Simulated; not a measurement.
**AlH₃+ (doublet): wave-function methods side by side at angle H2–Al1–H3 = 122.1°, aug-cc-pVDZ**

Aim: climb from Hartree-Fock through coupled cluster and multireference methods for AlH₃+ (doublet) at one geometry and basis, and see what each rung misses.

Method: aug-cc-pVDZ, core rule «outside noble gas», up to 5 orbitals frozen; program: unnamed code, Gaussian basis.

Plan: UHF; CCSD(T) on ROHF; CCSD(T) on UHF; BCCD(T) on ROHF; CISD; CCSDT(Q) on ROHF; CCSDT(Q) on UHF; CASSCF and MRCISD+Q, 3 electrons in 3 orbitals; CASSCF and NEVPT2, 3 electrons in 3 orbitals; CASSCF and MRCISD+Q, 5 electrons in 7 orbitals; CASSCF and NEVPT2, 5 electrons in 7 orbitals; Full CI.

11 further runs of the same task are left out: 4 for a known fault of the program, 5 that didn't finish, 2 set aside as unsound or not needed.

### 1 What is computed

The geometry derives from a PBE0/def2-TZVP stationary point (not a proven minimum). One angle is set to the value named; bond lengths are kept.

4 atoms, charge 1, spin multiplicity 2.

Atoms are counted from 1 here; the program's logs count them from 0.

Bond lengths: Al1–H2 1.560 Å, Al1–H3 1.560 Å. Angles: H2–Al1–H3 122.1°.

In the tables R marks a restricted open-shell determinant and U an unrestricted one; 'pair' is the active space of 3 electrons in 3 orbitals; 'valence' is the active space of 5 electrons in 7 orbitals; energies count from the table's Hartree-Fock row.

### 2 UHF

in.yaml

```yaml
crystal:
  periodic: [false, false, false]
  atoms:
    - {symbol: Al, position_ang: [0.000000, 0.017756, 0.000000]}
    - {symbol: H, position_ang: [0.000000, 0.773054, -1.365400]}
    - {symbol: H, position_ang: [0.000000, 0.773052, 1.365401]}
    - {symbol: H, position_ang: [0.000000, -2.021416, -0.000001]}
basis:
  gaussian: {orbitals: aug-cc-pVDZ}
total_charge: 1
magnetization: {spin_polarized: true, initial_magnetization: 1}
hamiltonian: {xc: hf}
output: {orbitals: {seedname: orbitals}}
```

The run is started by

```
$ dft run in.yaml --threads 1 --pin off --events-out ev --progress --plain --max-ram 2393MiB
```

What it wrote:

```text
Functional definition: HF
  name "HF"
  cite "Fock, Z. Phys. 61, 126 (1930) doi:10.1007/BF01340294"
  parent pbe
  exchange = exact_x
  correlation = 0
627 factors; their error is unknown
mean field evaluation 1: about -6618.0773 eV, gradient 8.2e0 eV
mean field evaluation 2: about -6619.0345 eV, gradient 3.0e0 eV
mean field evaluation 4: about -6619.2426 eV, gradient 2.2e-1 eV
mean field evaluation 8: about -6619.4866 eV, gradient 1.1e-3 eV
mean field -6619.48664999 eV, -243.2616475378 hartree, gradient 1.5e-5 eV, S^2 0.755920; 0 other end points of the search recorded, 0 dependent functions left out
reference -6619.48664999 eV, -243.2616475378 hartree; 8, 7 occupied and 46, 47 virtual orbitals, 627 factors
Total energy: -6619.48664999 eV, -243.2616475378 hartree
```

Run time: 0.45 s. Hardware: 1 thread of Arm Neoverse N1, shared host.

From the report: ⟨S²⟩ of the determinant 0.756 (pure doublet: 0.75).

### 3 CCSD(T) on ROHF

Changes to in.yaml since step 2:

```diff
@@ -10,4 +10,3 @@
 total_charge: 1
-magnetization: {spin_polarized: true, initial_magnetization: 1}
-hamiltonian: {xc: hf}
-output: {orbitals: {seedname: orbitals}}
+magnetization: {spin_polarized: false, initial_magnetization: 1}
+correlation: {method: ccsd_t, electrons: outside_noble_gas}
```

The command is unchanged.

What it wrote, cut to the lines that bear on the results:

```text
Functional definition: HF
  name "HF"
  cite "Fock, Z. Phys. 61, 126 (1930) doi:10.1007/BF01340294"
  parent pbe
[...]
522 factors; integrals over basis functions are off by at most 5.7e-4 eV
[...]
mean field -6619.46816475 eV, -243.2609682180 hartree, gradient 5.7e-7 eV, S^2 0.750000; 3 other end points of the search recorded, 0 dependent functions left out
determinant -6619.46816475 eV, -243.2609682180 hartree, with singles and doubles -6621.56795980 eV, -243.3381342626 hartree
determinant -6617.24736920 eV, -243.1793554869 hartree, with singles and doubles -6620.11882048 eV, -243.2848793749 hartree
5 core orbitals not correlated: weight in the atoms' cores, before any rotation towards them, 1.000 or more for the frozen orbitals, at most 0.000 for the correlated occupied ones
reference -6619.46816475 eV, -243.2609682180 hartree; 3, 2 occupied and 46, 47 virtual orbitals, 522 factors
second order -1.51799344 eV of doubles, -0.00790803 eV of singles
cycle   1  -2.06435349 eV  change   -1.0e-1 eV  update   1.7e-2
[...]
cycle  10  -2.07569519 eV  change   -1.2e-6 eV  update   5.8e-6
perturbative correction -0.02782310 eV, -0.0010224800 hartree
Total energy: -6621.57168304 eV, -243.3382710893 hartree
```

It took 2.7 s on 1 thread of Arm Neoverse N1, shared host.

From the report: correlation -2.1035 eV; T1 0.028; largest double amplitude 0.05.

### 4 CCSD(T) on UHF

Changes to in.yaml since step 3:

```diff
@@ -10,3 +10,3 @@
 total_charge: 1
-magnetization: {spin_polarized: false, initial_magnetization: 1}
+magnetization: {spin_polarized: true, initial_magnetization: 1}
 correlation: {method: ccsd_t, electrons: outside_noble_gas}
```

Launched as before.

What it wrote, cut to the lines that bear on the results:

```text
Functional definition: HF
  name "HF"
  cite "Fock, Z. Phys. 61, 126 (1930) doi:10.1007/BF01340294"
  parent pbe
[...]
522 factors; integrals over basis functions are off by at most 5.7e-4 eV
[...]
mean field -6619.48707903 eV, -243.2616633049 hartree, gradient 1.8e-6 eV, S^2 0.755920; 3 other end points of the search recorded, 0 dependent functions left out
determinant -6619.48707903 eV, -243.2616633049 hartree, with singles and doubles -6621.56903048 eV, -243.3381736096 hartree
determinant -6617.72514059 eV, -243.1969132614 hartree, with singles and doubles -6620.10314739 eV, -243.2843033997 hartree
5 core orbitals not correlated: weight in the atoms' cores, before any rotation towards them, 1.000 or more for the frozen orbitals, at most 0.000 for the correlated occupied ones
reference -6619.48707903 eV, -243.2616633049 hartree; 3, 2 occupied and 46, 47 virtual orbitals, 522 factors
second order -1.51476889 eV of doubles, -0.00000000 eV of singles
cycle   1  -2.04704562 eV  change   -1.0e-1 eV  update   1.7e-2
[...]
cycle  11  -2.05727967 eV  change   -2.4e-6 eV  update   2.1e-6
perturbative correction -0.02746118 eV, -0.0010091799 hartree
Total energy: -6621.57181989 eV, -243.3382761183 hartree
```

It took 2.4 s on 1 thread of Arm Neoverse N1, shared host.

From the report: ⟨S²⟩ of the determinant 0.756 (pure doublet: 0.75); correlation -2.0847 eV; T1 0.020; largest double amplitude 0.05.

### 5 BCCD(T) on ROHF

Changes to in.yaml since step 4:

```diff
@@ -10,3 +10,3 @@
 total_charge: 1
-magnetization: {spin_polarized: true, initial_magnetization: 1}
-correlation: {method: ccsd_t, electrons: outside_noble_gas}
+magnetization: {spin_polarized: false, initial_magnetization: 1}
+correlation: {method: bccd_t, electrons: outside_noble_gas}
```

Launched as before.

What it wrote, cut to the lines that bear on the results:

```text
Functional definition: HF
  name "HF"
  cite "Fock, Z. Phys. 61, 126 (1930) doi:10.1007/BF01340294"
  parent pbe
[...]
522 factors; integrals over basis functions are off by at most 5.7e-4 eV
[...]
mean field -6619.46816475 eV, -243.2609682180 hartree, gradient 5.7e-7 eV, S^2 0.750000; 3 other end points of the search recorded, 0 dependent functions left out
determinant -6619.46816475 eV, -243.2609682180 hartree, with singles and doubles -6621.56795980 eV, -243.3381342626 hartree
determinant -6617.24736920 eV, -243.1793554869 hartree, with singles and doubles -6620.11882048 eV, -243.2848793749 hartree
5 core orbitals not correlated: weight in the atoms' cores, before any rotation towards them, 1.000 or more for the frozen orbitals, at most 0.000 for the correlated occupied ones
reference -6619.46816475 eV, -243.2609682180 hartree; 3, 2 occupied and 46, 47 virtual orbitals, 522 factors
second order -1.51799344 eV of doubles, -0.00790803 eV of singles
cycle   1  -2.06860726 eV  change   -1.1e-1 eV  update   1.8e-2
[...]
cycle  11  -2.07471605 eV  change   -1.9e-6 eV  update   2.2e-6
perturbative correction -0.02897989 eV, -0.0010649912 hartree
Total energy: -6621.57186069 eV, -243.3382776179 hartree
```

Wall time 3.4 s (1 thread of Arm Neoverse N1, shared host).

From the report: correlation -2.1037 eV; largest double amplitude 0.05.

### 6 CISD

Changes to in.yaml since step 5:

```diff
@@ -11,2 +11,2 @@
 magnetization: {spin_polarized: false, initial_magnetization: 1}
-correlation: {method: bccd_t, electrons: outside_noble_gas}
+correlation: {active_space: {ras: {orbitals: [2, 1, 46], electrons: 5, max_holes: 2, max_particles: 2}, fixed_orbitals: true}}
```

Same command.

What it wrote:

```text
Functional definition: HF
  name "HF"
  cite "Fock, Z. Phys. 61, 126 (1930) doi:10.1007/BF01340294"
  parent pbe
  exchange = exact_x
  correlation = 0
522 factors; integrals over basis functions are off by at most 5.7e-4 eV
mean field evaluation 1: about -6618.2603 eV, gradient 9.4e0 eV
mean field evaluation 2: about -6618.2596 eV, gradient 9.4e0 eV
mean field evaluation 4: about -6619.4544 eV, gradient 1.3e0 eV
mean field evaluation 8: about -6619.4682 eV, gradient 3.6e-4 eV
mean field evaluation 16: about -6617.2474 eV, gradient 7.3e-7 eV
mean field evaluation 32: about -6616.9655 eV, gradient 1.3e1 eV
mean field -6619.46816475 eV, -243.2609682180 hartree, gradient 5.7e-7 eV, S^2 0.750000; 3 other end points of the search recorded, 0 dependent functions left out
reference -6619.46816475 eV, -243.2609682180 hartree; 8, 7 occupied and 46, 47 virtual orbitals, 522 factors
state -6621.49660857 eV, -243.3355121533 hartree
Total energy: -6621.49660857 eV, -243.3355121533 hartree
```

Wall time 2.3 s (1 thread of Arm Neoverse N1, shared host).

From the report: 6,976 determinants.

### 7 CCSDT(Q) on ROHF

Changes to in.yaml since step 6:

```diff
@@ -11,2 +11,2 @@
 magnetization: {spin_polarized: false, initial_magnetization: 1}
-correlation: {active_space: {ras: {orbitals: [2, 1, 46], electrons: 5, max_holes: 2, max_particles: 2}, fixed_orbitals: true}}
+correlation: {method: ccsdt_q, electrons: outside_noble_gas}
```

Launched as before.

What it wrote, cut to the lines that bear on the results:

```text
Functional definition: HF
  name "HF"
  cite "Fock, Z. Phys. 61, 126 (1930) doi:10.1007/BF01340294"
  parent pbe
[...]
912 factors; integrals over basis functions are off by at most 2.5e-7 eV
[...]
mean field -6619.46819085 eV, -243.2609691769 hartree, gradient 5.7e-7 eV, S^2 0.750000; 3 other end points of the search recorded, 0 dependent functions left out
determinant -6619.46819085 eV, -243.2609691769 hartree, with singles and doubles -6621.56798695 eV, -243.3381352603 hartree
determinant -6617.24739479 eV, -243.1793564272 hartree, with singles and doubles -6620.11884883 eV, -243.2848804168 hartree
5 core orbitals not correlated: weight in the atoms' cores, before any rotation towards them, 1.000 or more for the frozen orbitals, at most 0.000 for the correlated occupied ones
reference -6619.46819085 eV, -243.2609691769 hartree; 3, 2 occupied and 46, 47 virtual orbitals, 912 factors
second order -1.51799967 eV of doubles, -0.00790803 eV of singles
cycle   1  -1.88416073 eV  change   -3.6e-1 eV  update   5.4e-2
[...]
cycle  16  -2.11563244 eV  change    9.6e-8 eV  update   3.6e-7
perturbative correction -0.00049419 eV, -0.0000181612 hartree
Total energy: -6621.58431748 eV, -243.3387353963 hartree
```

Wall time 30 s (1 thread of Arm Neoverse N1, shared host); peak memory 0.31 GiB.

From the report: correlation -2.1161 eV; T1 0.030; largest double amplitude 0.05.

### 8 CCSDT(Q) on UHF

Changes to in.yaml since step 7:

```diff
@@ -10,3 +10,3 @@
 total_charge: 1
-magnetization: {spin_polarized: false, initial_magnetization: 1}
+magnetization: {spin_polarized: true, initial_magnetization: 1}
 correlation: {method: ccsdt_q, electrons: outside_noble_gas}
```

The command is unchanged.

What it wrote, cut to the lines that bear on the results:

```text
Functional definition: HF
  name "HF"
  cite "Fock, Z. Phys. 61, 126 (1930) doi:10.1007/BF01340294"
  parent pbe
[...]
912 factors; integrals over basis functions are off by at most 2.5e-7 eV
[...]
mean field -6619.48710509 eV, -243.2616642626 hartree, gradient 1.8e-6 eV, S^2 0.755920; 1 other end points of the search recorded, 0 dependent functions left out
determinant -6619.48710509 eV, -243.2616642626 hartree, with singles and doubles -6621.56905777 eV, -243.3381746124 hartree
determinant -6617.72516796 eV, -243.1969142672 hartree, with singles and doubles -6620.10317545 eV, -243.2843044308 hartree
5 core orbitals not correlated: weight in the atoms' cores, before any rotation towards them, 1.000 or more for the frozen orbitals, at most 0.000 for the correlated occupied ones
reference -6619.48710509 eV, -243.2616642626 hartree; 3, 2 occupied and 46, 47 virtual orbitals, 912 factors
second order -1.51477511 eV of doubles, -0.00000000 eV of singles
cycle   1  -1.87157323 eV  change   -3.6e-1 eV  update   5.3e-2
[...]
cycle  16  -2.09676850 eV  change    1.6e-8 eV  update   3.8e-7
perturbative correction -0.00054848 eV, -0.0000201561 hartree
Total energy: -6621.58442207 eV, -243.3387392400 hartree
```

Wall time 28 s (1 thread of Arm Neoverse N1, shared host); peak memory 0.3 GiB.

From the report: ⟨S²⟩ of the determinant 0.756 (pure doublet: 0.75); correlation -2.0973 eV; T1 0.022; largest double amplitude 0.05.

### 9 CASSCF and MRCISD+Q, 3 electrons in 3 orbitals

Changes to in.yaml since step 8:

```diff
@@ -10,3 +10,3 @@
 total_charge: 1
-magnetization: {spin_polarized: true, initial_magnetization: 1}
-correlation: {method: ccsdt_q, electrons: outside_noble_gas}
+magnetization: {spin_polarized: false, initial_magnetization: 1}
+correlation: {method: fic_mrcisd_q, electrons: outside_noble_gas, active_space: {window: {electrons: 3, orbitals: 3}}}
```

The command is unchanged.

What it wrote, cut to the lines that bear on the results:

```text
Functional definition: HF
  name "HF"
  cite "Fock, Z. Phys. 61, 126 (1930) doi:10.1007/BF01340294"
  parent pbe
[...]
522 factors; integrals over basis functions are off by at most 5.7e-4 eV
[...]
mean field -6619.46816475 eV, -243.2609682180 hartree, gradient 5.7e-7 eV, S^2 0.750000; 3 other end points of the search recorded, 0 dependent functions left out
reference -6619.46816475 eV, -243.2609682180 hartree; 8, 7 occupied and 46, 47 virtual orbitals, 522 factors
state -6619.94767578 eV, -243.2785899231 hartree
contracted CI cycle   1: correlation 0.00000000 eV, 0.0000000000 hartree, residual 8.86e0 eV
contracted CI cycle   2: correlation -1.49013111 eV, -0.0547613081 hartree, residual 1.81e0 eV
contracted CI cycle   3: correlation -1.56099017 eV, -0.0573653307 hartree, residual 6.42e-1 eV
contracted CI cycle   4: correlation -1.57230413 eV, -0.0577811112 hartree, residual 3.03e-1 eV
contracted CI cycle   5: correlation -1.57588538 eV, -0.0579127195 hartree, residual 1.73e-1 eV
contracted CI cycle   6: correlation -1.57682534 eV, -0.0579472623 hartree, residual 8.57e-2 eV
contracted CI cycle   7: correlation -1.57700580 eV, -0.0579538943 hartree, residual 3.42e-2 eV
contracted CI cycle   8: correlation -1.57703306 eV, -0.0579548960 hartree, residual 1.39e-2 eV
contracted CI cycle   9: correlation -1.57703776 eV, -0.0579550687 hartree, residual 5.40e-3 eV
contracted CI cycle  10: correlation -1.57703855 eV, -0.0579550978 hartree, residual 2.48e-3 eV
contracted CI cycle  11: correlation -1.57703870 eV, -0.0579551032 hartree, residual 8.84e-4 eV
state -6619.94767578 eV, -243.2785899231 hartree; corrected -6621.60069016 eV, -243.3393370810 hartree
Total energy: -6621.60069016 eV, -243.3393370810 hartree
```

It took 3.5 s on 1 thread of Arm Neoverse N1, shared host.

From the report: 9 determinants; active occupations 1.96, 1.00, 0.03.

[end of part 1 of 2]
